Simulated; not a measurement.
**BS+ (triplet): correlated methods under varied settings at distance B1–S2 = 5.766 Å**

Aim: run BS+ (triplet) at one geometry under a spread of methods and options, and see what each costs and gives.

Program: an electronic-structure code, Gaussian basis. Level of theory: the settings change from run to run. These are calculated values, not measurements.

16 further runs of the same task are left out: 13 that didn't finish, 3 set aside as unsound or not needed.

## Step 1: What is computed

The geometry derives from a PBE0/def2-TZVP stationary point (not a proven minimum). One bond is set to the value named and the two fragments are kept rigid.

2 atoms, charge 1, spin multiplicity 3.

Atoms are counted from 1 here; the program's logs count them from 0.

No contacts short enough for the rule that draws bonds.

## Step 2: NEVPT4(SD)(2,3)/6-31G

File in.yaml:

```yaml
crystal:
  periodic: [false, false, false]
  atoms:
    - {symbol: B, position_ang: [0.000000, 0.000000, 0.000000]}
    - {symbol: S, position_ang: [0.000000, 0.000000, 5.766000]}
basis:
  gaussian: {orbitals: 6-31G}
total_charge: 1
magnetization: {spin_polarized: false, initial_magnetization: 2}
correlation: {method: fic_nevpt4_sd, electrons: outside_noble_gas, active_space: {window: {electrons: 2, orbitals: 3}, states: [{multiplicity: 3, weights: [0.5, 1, 1]}]}}
```

Launch:

```bash
dft run in.yaml --threads 1 --pin off --events-out ev --progress --plain --max-ram 2393MiB
```

What it wrote:

```text
Functional definition: HF
  name "HF"
  cite "Fock, Z. Phys. 61, 126 (1930) doi:10.1007/BF01340294"
  parent pbe
  exchange = exact_x
  correlation = 0
419 factors; integrals over basis functions are off by at most 5.2e-8 eV
mean field evaluation 1: about -11474.8146 eV, gradient 9.8e0 eV
mean field evaluation 2: about -11474.8298 eV, gradient 9.6e0 eV
mean field evaluation 4: about -11474.9850 eV, gradient 7.2e0 eV
mean field evaluation 8: about -11475.2311 eV, gradient 1.3e-1 eV
mean field evaluation 16: about -11475.1035 eV, gradient 3.1e0 eV
mean field evaluation 32: about -11475.2288 eV, gradient 4.1e-2 eV
mean field evaluation 64: about -11475.2314 eV, gradient 9.1e-2 eV
mean field -11475.23189465 eV, -421.7069939369 hartree, gradient 1.4e-6 eV, S^2 2.000000; 9 other end points of the search recorded, 0 dependent functions left out
reference -11475.23189465 eV, -421.7069939369 hartree; 11, 9 occupied and 11, 13 virtual orbitals, 419 factors
state -11474.38268405 eV, -421.6757860228 hartree
state -11470.71542355 eV, -421.5410166855 hartree
state -11470.71542355 eV, -421.5410166855 hartree
state -11474.38268405 eV, -421.6757860228 hartree; corrected -11477.29120972 eV, -421.7826723699 hartree
state -11470.71542355 eV, -421.5410166855 hartree; corrected -11472.51116376 eV, -421.6070089208 hartree
state -11470.71542355 eV, -421.5410166855 hartree; corrected -11472.51116376 eV, -421.6070089208 hartree
Total energy: -11473.46717295 eV, -421.6421416106 hartree
```

It took 1.4 s on 1 thread of Intel Xeon Platinum 8259CL at 2.50GHz, shared host.

From the report: 2 determinants; active occupations (of the averaged states) 0.80, 0.60, 0.60.

## Step 3: BCCD on ROHF/cc-pVDZ

File in.yaml:

```yaml
crystal:
  periodic: [false, false, false]
  atoms:
    - {symbol: B, position_ang: [0.000000, 0.000000, 0.000000]}
    - {symbol: S, position_ang: [0.000000, 0.000000, 5.766000]}
basis:
  gaussian: {orbitals: cc-pVDZ}
total_charge: 1
magnetization: {spin_polarized: false, initial_magnetization: 2}
correlation: {method: bccd, electrons: outside_noble_gas, diis_vectors: 1}
```

The command is unchanged.

What it wrote, cut to the lines that bear on the results:

```text
Functional definition: HF
  name "HF"
  cite "Fock, Z. Phys. 61, 126 (1930) doi:10.1007/BF01340294"
  parent pbe
[...]
325 factors; integrals over basis functions are off by at most 1.4e-4 eV
[...]
mean field -11475.84171382 eV, -421.7294043781 hartree, gradient 9.3e-6 eV, S^2 2.000000; 10 other end points of the search recorded, 0 dependent functions left out
[...]
determinant -11475.84171382 eV, -421.7294043781 hartree, with singles and doubles -11480.33140144 eV, -421.8943973549 hartree
determinant -11475.77384298 eV, -421.7269101706 hartree, with singles and doubles -11480.26518401 eV, -421.8919639090 hartree
determinant -11475.84171382 eV, -421.7294043781 hartree, with singles and doubles -11480.33073945 eV, -421.8943730271 hartree
determinant -11475.77384298 eV, -421.7269101706 hartree, with singles and doubles -11480.26479194 eV, -421.8919495008 hartree
6 core orbitals not correlated: weight in the atoms' cores, before any rotation towards them, 1.000 or more for the frozen orbitals, at most 0.000 for the correlated occupied ones
reference -11475.84171382 eV, -421.7294043781 hartree; 5, 3 occupied and 21, 23 virtual orbitals, 325 factors
second order -3.21987795 eV of doubles, -0.07361977 eV of singles
cycle   1  -4.49134739 eV  change   -2.3e-3 eV  update   1.1e-3
[...]
cycle   8  -4.49025405 eV  change    2.3e-6 eV  update   6.8e-6
Total energy: -11480.33196787 eV, -421.8944181707 hartree
```

It took 2.2 s on 1 thread of Intel Xeon Platinum 8259CL at 2.50GHz, shared host.

From the report: correlation -4.4903 eV; largest double amplitude 0.15.

## Step 4: CCSDT/6-31G

File in.yaml:

```yaml
crystal:
  periodic: [false, false, false]
  atoms:
    - {symbol: B, position_ang: [0.000000, 0.000000, 0.000000]}
    - {symbol: S, position_ang: [0.000000, 0.000000, 5.766000]}
basis:
  gaussian: {orbitals: 6-31G}
total_charge: 1
magnetization: {spin_polarized: true, initial_magnetization: 2}
hamiltonian: {xc: {name: PBE}}
correlation: {method: ccsdt, electrons: valence}
```

Same command.

What it wrote, cut to the lines that bear on the results:

```text
Functional definition: PBE
  name "PBE"
  cite "Perdew, Burke & Ernzerhof, Phys. Rev. Lett. 77, 3865 (1996) doi:10.1103/PhysRevLett.77.3865"
  parent pbe
[...]
419 factors; integrals over basis functions are off by at most 5.2e-8 eV
[...]
mean field -11489.44753466 eV, -422.2294090714 hartree, gradient 2.1e-8 eV, S^2 2.355594; 13 other end points of the search recorded, 0 dependent functions left out
6 core orbitals not correlated: weight in the atoms' cores, before any rotation towards them, 1.000 or more for the frozen orbitals, at most 0.000 for the correlated occupied ones
reference -11474.30993382 eV, -421.6731125014 hartree; 5, 3 occupied and 11, 13 virtual orbitals, 419 factors
second order -1.38016066 eV of doubles, -0.31200530 eV of singles
cycle   1  -1.56788181 eV  change   -5.7e-1 eV  update   9.1e-2
[...]
cycle  27  -3.06850361 eV  change    1.0e-8 eV  update   1.1e-7
WARN: these amplitudes may be one of several solutions (largest doubles amplitude 0.20, level shift 11.40 eV)
Total energy: -11477.37843743 eV, -421.7858779292 hartree
```

Run time: 9.5 s. Hardware: 1 thread of Intel Xeon Platinum 8259CL at 2.50GHz, shared host.

From the report: ⟨S²⟩ of the determinant 2.356 (pure triplet: 2.00); correlation -3.0685 eV; T1 0.185; largest double amplitude 0.20. The orbitals are Kohn-Sham ones, so correlation energy and T1 don't compare with those on Hartree-Fock orbitals. The report flags that the cluster equations may have other roots.

## Step 5: CASCI(6,7)/cc-pVDZ

File in.yaml:

```yaml
crystal:
  periodic: [false, false, false]
  atoms:
    - {symbol: B, position_ang: [0.000000, 0.000000, 0.000000]}
    - {symbol: S, position_ang: [0.000000, 0.000000, 5.766000]}
basis:
  gaussian: {orbitals: cc-pVDZ}
total_charge: 1
magnetization: {spin_polarized: false, initial_magnetization: 2}
correlation: {active_space: {window: {electrons: 6, orbitals: 7}, fixed_orbitals: true, states: [{multiplicity: 3, weights: [1, 1, 1]}], root: 2}}
```

The command is unchanged.

What it wrote:

```text
Functional definition: HF
  name "HF"
  cite "Fock, Z. Phys. 61, 126 (1930) doi:10.1007/BF01340294"
  parent pbe
  exchange = exact_x
  correlation = 0
534 factors; integrals over basis functions are off by at most 9.6e-8 eV
mean field evaluation 1: about -11475.4482 eV, gradient 9.9e0 eV
mean field evaluation 2: about -11475.4613 eV, gradient 9.8e0 eV
mean field evaluation 4: about -11475.6109 eV, gradient 7.3e0 eV
mean field evaluation 8: about -11475.8415 eV, gradient 1.0e-1 eV
mean field evaluation 16: about -11475.7277 eV, gradient 3.1e0 eV
mean field evaluation 32: about -11475.8359 eV, gradient 8.1e-1 eV
mean field evaluation 64: about -11475.8174 eV, gradient 3.9e-1 eV
mean field -11475.84171774 eV, -421.7294045220 hartree, gradient 9.3e-6 eV, S^2 2.000000; 9 other end points of the search recorded, 0 dependent functions left out
reference -11475.84171774 eV, -421.7294045220 hartree; 11, 9 occupied and 21, 23 virtual orbitals, 534 factors
state -11476.93599291 eV, -421.7696183927 hartree
state -11476.82124947 eV, -421.7654016490 hartree
state -11476.82124947 eV, -421.7654016490 hartree
Total energy: -11476.82124947 eV, -421.7654016490 hartree
```

Run time: 0.78 s. Hardware: 1 thread of Intel Xeon Platinum 8259CL at 2.50GHz, shared host.

From the report: 296 determinants; active occupations (of the averaged states) 1.88, 1.33, 1.33, 1.33, 0.04, 0.04, 0.04.

## Step 6: MP2 on ROHF/6-31++G**

File in.yaml:

```yaml
crystal:
  periodic: [false, false, false]
  atoms:
    - {symbol: B, position_ang: [0.000000, 0.000000, 0.000000]}
    - {symbol: S, position_ang: [0.000000, 0.000000, 5.766000]}
basis:
  gaussian: {orbitals: "6-31++G**"}
total_charge: 1
magnetization: {spin_polarized: false, initial_magnetization: 2}
correlation: {method: mp2, electrons: outside_noble_gas}
output: {forces: true}
```

The command is unchanged.

What it wrote, cut to the lines that bear on the results:

```text
Functional definition: HF
  name "HF"
  cite "Fock, Z. Phys. 61, 126 (1930) doi:10.1007/BF01340294"
  parent pbe
[...]
355 factors; integrals over basis functions are off by at most 6.8e-4 eV
[...]
mean field -11475.29528807 eV, -421.7093236019 hartree, gradient 5.3e-6 eV, S^2 2.000000; 9 other end points of the search recorded, 0 dependent functions left out
[...]
6 core orbitals not correlated: weight in the atoms' cores, before any rotation towards them, 1.000 or more for the frozen orbitals, at most 0.000 for the correlated occupied ones
reference -11475.29528807 eV, -421.7093236019 hartree; 5, 3 occupied and 31, 33 virtual orbitals, 355 factors
second order -3.09913399 eV of doubles, -0.07070963 eV of singles
[...]
Total energy: -11478.46513168 eV, -421.8258132061 hartree
Atom 0 at     0.000000     0.000000     0.000000 Å, force     0.000000    -0.000000     0.039178 eV/Å
Atom 1 at     0.000000     0.000000     5.766000 Å, force    -0.000000     0.000000    -0.039178 eV/Å
Dipole moment:    -0.000000     0.000000    -4.328715 e Å
```

It took 1.6 s on 1 thread of Intel Xeon Platinum 8259CL at 2.50GHz, shared host.

## Step 7: CCSDT on ROHF/6-31G

File in.yaml:

```yaml
crystal:
  periodic: [false, false, false]
  atoms:
    - {symbol: B, position_ang: [0.000000, 0.000000, 0.000000]}
    - {symbol: S, position_ang: [0.000000, 0.000000, 5.766000]}
basis:
  gaussian: {orbitals: 6-31G}
total_charge: 1
magnetization: {spin_polarized: false, initial_magnetization: 2}
correlation: {method: ccsdt, electrons: outside_noble_gas}
scf: {lower_state_search: full}
```

The command is unchanged.

What it wrote, cut to the lines that bear on the results:

```text
Functional definition: HF
  name "HF"
  cite "Fock, Z. Phys. 61, 126 (1930) doi:10.1007/BF01340294"
  parent pbe
[...]
419 factors; integrals over basis functions are off by at most 5.2e-8 eV
[...]
mean field -11475.23189465 eV, -421.7069939369 hartree, gradient 1.4e-6 eV, S^2 2.000000; 16 other end points of the search recorded, 0 dependent functions left out
[...]
determinant -11475.23189465 eV, -421.7069939369 hartree, with singles and doubles -11477.44776769 eV, -421.7884257693 hartree
determinant -11475.16520842 eV, -421.7045432630 hartree, with singles and doubles -11477.37822512 eV, -421.7858701268 hartree
determinant -11475.23189465 eV, -421.7069939369 hartree, with singles and doubles -11477.44634441 eV, -421.7883734645 hartree
determinant -11475.16520842 eV, -421.7045432630 hartree, with singles and doubles -11477.37845742 eV, -421.7858786635 hartree
6 core orbitals not correlated: weight in the atoms' cores, before any rotation towards them, 1.000 or more for the frozen orbitals, at most 0.000 for the correlated occupied ones
reference -11475.23189465 eV, -421.7069939369 hartree; 5, 3 occupied and 11, 13 virtual orbitals, 419 factors
second order -1.28563515 eV of doubles, -0.00472579 eV of singles
cycle   1  -1.78926204 eV  change   -5.0e-1 eV  update   8.1e-2
[...]
cycle  13  -2.22122905 eV  change    1.2e-9 eV  update   8.0e-7
Total energy: -11477.45312370 eV, -421.7886225989 hartree
```

It took 3.3 s on 1 thread of Intel Xeon Platinum 8259CL at 2.50GHz, shared host.

From the report: correlation -2.2212 eV; T1 0.009; largest double amplitude 0.16.

## Step 8: MP2 on UHF/STO-3G

File in.yaml:

```yaml
crystal:
  periodic: [false, false, false]
  atoms:
    - {symbol: B, position_ang: [0.000000, 0.000000, 0.000000]}
    - {symbol: S, position_ang: [0.000000, 0.000000, 5.766000]}
basis:
  gaussian: {orbitals: STO-3G}
total_charge: 1
magnetization: {spin_polarized: true, initial_magnetization: 2}
correlation: {method: mp2, electrons: outside_noble_gas}
accuracy: high
```

The command is unchanged.

What it wrote, cut to the lines that bear on the results:

```text
Functional definition: HF
  name "HF"
  cite "Fock, Z. Phys. 61, 126 (1930) doi:10.1007/BF01340294"
  parent pbe
[...]
190 factors; integrals over basis functions are off by at most 4.7e-9 eV
[...]
mean field -11349.31861218 eV, -417.0797661530 hartree, gradient 1.6e-9 eV, S^2 2.000150; 14 other end points of the search recorded, 0 dependent functions left out
6 core orbitals not correlated: weight in the atoms' cores, before any rotation towards them, 1.000 or more for the frozen orbitals, at most 0.000 for the correlated occupied ones
reference -11349.31861218 eV, -417.0797661530 hartree; 5, 3 occupied and 3, 5 virtual orbitals, 190 factors
second order -0.80015309 eV of doubles, -0.00000000 eV of singles
Total energy: -11350.11876526 eV, -417.1091712366 hartree
```

It took 0.42 s on 1 thread of Intel Xeon Platinum 8259CL at 2.50GHz, shared host.

From the report: ⟨S²⟩ of the determinant 2.000 (pure triplet: 2.00).

## Step 9: CASCI(8,7)/6-31G

File in.yaml:

```yaml
crystal:
  periodic: [false, false, false]
  atoms:
    - {symbol: B, position_ang: [0.000000, 0.000000, 0.000000]}
    - {symbol: S, position_ang: [0.000000, 0.000000, 5.766000]}
basis:
  gaussian: {orbitals: 6-31G}
total_charge: 1
magnetization: {spin_polarized: false, initial_magnetization: 2}
correlation: {active_space: {window: {electrons: 8, orbitals: 7}, fixed_orbitals: true, states: [{multiplicity: 3, weights: [1, 1, 0.5, 1]}], root: 3}}
```

Launched as before.

What it wrote, cut to the lines that bear on the results:

```text
Functional definition: HF
  name "HF"
  cite "Fock, Z. Phys. 61, 126 (1930) doi:10.1007/BF01340294"
  parent pbe
[...]
419 factors; integrals over basis functions are off by at most 5.2e-8 eV
[...]
mean field -11475.23189465 eV, -421.7069939369 hartree, gradient 1.4e-6 eV, S^2 2.000000; 9 other end points of the search recorded, 0 dependent functions left out
reference -11475.23189465 eV, -421.7069939369 hartree; 11, 9 occupied and 11, 13 virtual orbitals, 419 factors
state -11476.07841240 eV, -421.7381028905 hartree
state -11475.95016247 eV, -421.7333897923 hartree
state -11475.95016247 eV, -421.7333897923 hartree
state -11473.00143282 eV, -421.6250259764 hartree
Total energy: -11473.00143282 eV, -421.6250259764 hartree
```

Run time: 0.51 s. Hardware: 1 thread of Intel Xeon Platinum 8259CL at 2.50GHz, shared host.

From the report: 296 determinants; active occupations (of the averaged states) 2.00, 1.91, 1.29, 1.29, 1.14, 0.32, 0.06.

## Step 10: CCSDT on ROHF/6-31G

File in.yaml:

```yaml
crystal:
  periodic: [false, false, false]
  atoms:
    - {symbol: B, position_ang: [0.000000, 0.000000, 0.000000]}
    - {symbol: S, position_ang: [0.000000, 0.000000, 5.766000]}
basis:
  gaussian: {orbitals: 6-31G}
total_charge: 1
magnetization: {spin_polarized: false, initial_magnetization: 2}
correlation: {method: ccsdt, electrons: all}
```

The command is unchanged.

What it wrote, cut to the lines that bear on the results:

```text
Functional definition: HF
  name "HF"
  cite "Fock, Z. Phys. 61, 126 (1930) doi:10.1007/BF01340294"
  parent pbe
[...]
419 factors; integrals over basis functions are off by at most 5.2e-8 eV
[...]
mean field -11475.23189465 eV, -421.7069939369 hartree, gradient 1.4e-6 eV, S^2 2.000000; 10 other end points of the search recorded, 0 dependent functions left out
[...]
determinant -11475.23189465 eV, -421.7069939369 hartree, with singles and doubles -11477.54527148 eV, -421.7920089674 hartree
determinant -11475.16520842 eV, -421.7045432630 hartree, with singles and doubles -11477.47638287 eV, -421.7894773575 hartree
determinant -11475.23189465 eV, -421.7069939369 hartree, with singles and doubles -11477.54406115 eV, -421.7919644883 hartree
determinant -11475.16520842 eV, -421.7045432630 hartree, with singles and doubles -11477.47612728 eV, -421.7894679647 hartree
[...]
reference -11475.23189465 eV, -421.7069939369 hartree; 11, 9 occupied and 11, 13 virtual orbitals, 419 factors
second order -1.39998003 eV of doubles, -0.00497062 eV of singles
cycle   1  -1.89341330 eV  change   -4.9e-1 eV  update   8.1e-2
[...]
cycle  14  -2.32118417 eV  change   -1.6e-9 eV  update   8.3e-7
Total energy: -11477.55307882 eV, -421.7922958818 hartree
```

Run time: 12 s. Hardware: 1 thread of Intel Xeon Platinum 8259CL at 2.50GHz, shared host.

From the report: correlation -2.3212 eV; T1 0.006; largest double amplitude 0.16.

## Step 11: The runs in one table

Where basis and cores are those of an earlier FCI/6-31G run (-11477.4528 eV), and the state is the same kind, the miss against it is given. † marks a result that the program doubts.

```csv
level,correlated,functions,energy (eV),from FCI (meV),time
"NEVPT4(SD)(2,3)/6-31G (mean of several states)",outside noble gas,22,-11473.4672,,1.4 s
BCCD on ROHF/cc-pVDZ,outside noble gas,32,-11480.3320,,2.2 s
CCSDT/6-31G (on PBE orbitals) †,valence,22,-11477.3784,74.4,9.5 s
"CASCI(6,7)/cc-pVDZ (excited root 2 of an average)",,32,-11476.8212,,0.78 s
MP2 on ROHF/6-31++G**,outside noble gas,42,-11478.4651,,1.6 s
CCSDT on ROHF/6-31G,outside noble gas,22,-11477.4531,-0.3,3.3 s
MP2 on UHF/STO-3G,outside noble gas,14,-11350.1188,,0.42 s
"CASCI(8,7)/6-31G (excited root 3 of an average)",,22,-11473.0014,,0.51 s
CCSDT on ROHF/6-31G,all,22,-11477.5531,,12 s
```

## Step 12: Summary of results

```
quantity                      value
    runs                          9
quickest  MP2 on UHF/STO-3G, 0.42 s
 slowest  CCSDT on ROHF/6-31G, 12 s
```

**Reading.** Total energies in different bases, with other cores or another treatment of relativity can't be set against each other. CCSDT on ROHF/6-31G took 29 times as long as MP2 on UHF/STO-3G; the jobs differ in more than the method. Among the correlated runs with a miss given, it spans -0 to +74 meV. Cores frozen from Kohn-Sham orbitals shift the total energy.
